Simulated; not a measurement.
Problem. SiC (4H polytype, P6_3mc) is relaxed with plane-wave PAW r²SCAN. What lattice parameters of the conventional cell result?

Solution. a = 3.078 Å, c = 10.078 Å.

Problem. Give the free coordinates with the occupied sites.

Solution. In one choice of origin and axes:

| atom | site | symmetry | x | y | z |
|---|---|---|---|---|---|
| Si | 2b | 3m. | 0.3333 | 0.6667 | 0.4378 |
| Si | 2a | 3m. | 0.0000 | 0.0000 | 0.1879 |
| C | 2b | 3m. | 0.3333 | 0.6667 | 0.2498 |
| C | 2a | 3m. | 0.0000 | 0.0000 | 0.0005 |

Problem. Is it a metal or does it have a gap at this level?

Solution. A gap of 2.60 eV, indirect.

Measured, for comparison: gap (eV) 3.26 [temperature not stated; as given in Daiki Deguchi, Kazunori Sato, Hiori Kino et al., Japanese Journal of Applied Physics (2016), arXiv:1512.06930] against 2.60. The calculation is for a static lattice.

The r²SCAN relaxation kept the symmetry of its start; phonons on a q-mesh show no instability.

Potentials: the earlier of the program's two PAW sets. The files were generated under PBE; for other functionals the program regenerates the frozen cores, and for LDA and PBEsol the local potential too.
